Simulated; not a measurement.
LiTaO$_{3}$ in space group R3c (No. 161; Li on 6a, Ta on 6a, O on 18b), DFT-PBEsol with PAW potentials, all energies at zero smearing, with the estimated change up to a 700 eV cutoff added, with one set of potentials and settings (totals compare only within such a set). Cell of 10 atoms (2 Li, 2 Ta, 6 O): -23398.278 eV.

| element | reference phase | E (eV/atom) |
|---|---|---|
| Li | Fm-3m, 1 atoms in the cell | -203.0017 |
| Ta | Im-3m, 1 atoms in the cell | -9807.4091 |
| O | C2/m, 4 atoms in the cell, spin-polarised | -558.3609 |

Formation energy per atom, worked out: (-23398.278 − 2×(-203.0017) − 2×(-9807.4091) − 6×(-558.3609))/10 = -2.729 eV/atom (-263 kJ per mol of atoms), at 0 K, without zero-point energy or fitted corrections.

Measured, for comparison: ΔH_f (eV/atom) -2.94 [room temperature; 298 K; as given in Amanda Wang, Ryan Kingsbury, Matthew McDermott et al., Scientific Reports (2021), doi:10.1038/s41598-021-94550-5] against -2.73. The calculation is for a static lattice.

Symmetry was held in the PBEsol relaxation. No spin polarisation was allowed. The references are the lowest solids computed at this level, not always the standard phases (solids in place of the gases). Spin–orbit coupling is left out wherever it is not named.

Potentials: the earlier of the program's two PAW sets. The files were generated under PBE; for other functionals the program regenerates the frozen cores, and for LDA and PBEsol the local potential too.
